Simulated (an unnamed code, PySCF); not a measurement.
Gas-phase enthalpy of formation at 298 K, by the atomisation route, of C1[C@H]2C[C@@H]12 (SMILES; C4H6). Geometries: B3LYP-D3(BJ)/def2-TZVP minima from the unnamed code. Valence correlation only, unless marked. UHF or UKS for open shells. Spin-orbit coupling is left out. Non-relativistic. CBS marks a two-point X^-3 extrapolation of the correlation energy; Hartree-Fock from the larger set. The bracket is a focal-point correction in the basis named. Thermal terms are rigid-rotor harmonic-oscillator values from B3LYP-D3(BJ) frequencies (PySCF) at 298.15 K and 1 atm. 1 Eh = 627.5095 kcal/mol.

| species | count | E, RI-MP2/CBS(cc-pVTZ,cc-pVQZ)+[CCSD(T)-MP2]/cc-pVTZ (unnamed code) (Eh) | E, PBE/def2-TZVPD (unnamed code) (Eh) | measured ΔHf at 0 K (kcal/mol) | H(298) - H(0) of the element (kcal/mol) |
|---|---|---|---|---|---|
| C1[C@H]2C[C@@H]12 | 1 | -155.73269 | -155.79323 | - | - |
| C atom | 4 | -37.79136 | -37.79605 | 169.98 | 0.25 |
| H atom | 6 | -0.49995 | -0.49962 | 51.63 | 1.01 |

Molecule: zero-point energy 54.10, H(298) - H(0) 2.94 kcal/mol. The route leaves out scalar relativity and anharmonic zero-point terms, the atoms' spin-orbit terms, and in the frozen-core level the core correlation. Atomic data: G2/97 table in ASE.

**Question.** Work out De, D0 and ΔHf at 0 and 298 K at both levels, and their errors against the measured value.

**Answer.** 
The atoms' values sum to 989.70 (0 K) and 7.06 (thermal), in kcal/mol.
- RI-MP2/CBS(cc-pVTZ,cc-pVQZ)+[CCSD(T)-MP2]/cc-pVTZ: De = 983.65; D0 = 983.65 - 54.10 = 929.55; ΔHf(0 K) = 989.70 - 929.55 = 60.15; ΔHf(298 K) = 60.15 + 2.94 - 7.06 = 56.03; error +4.1.
- PBE/def2-TZVPD: De = 1011.11; D0 = 1011.11 - 54.10 = 957.01; ΔHf(0 K) = 989.70 - 957.01 = 32.69; ΔHf(298 K) = 32.69 + 2.94 - 7.06 = 28.57; error -23.3.
Measured: 51.9 kcal/mol (G2/97 table in ASE (Curtiss et al.)). This is an older compilation, not checked against later work.
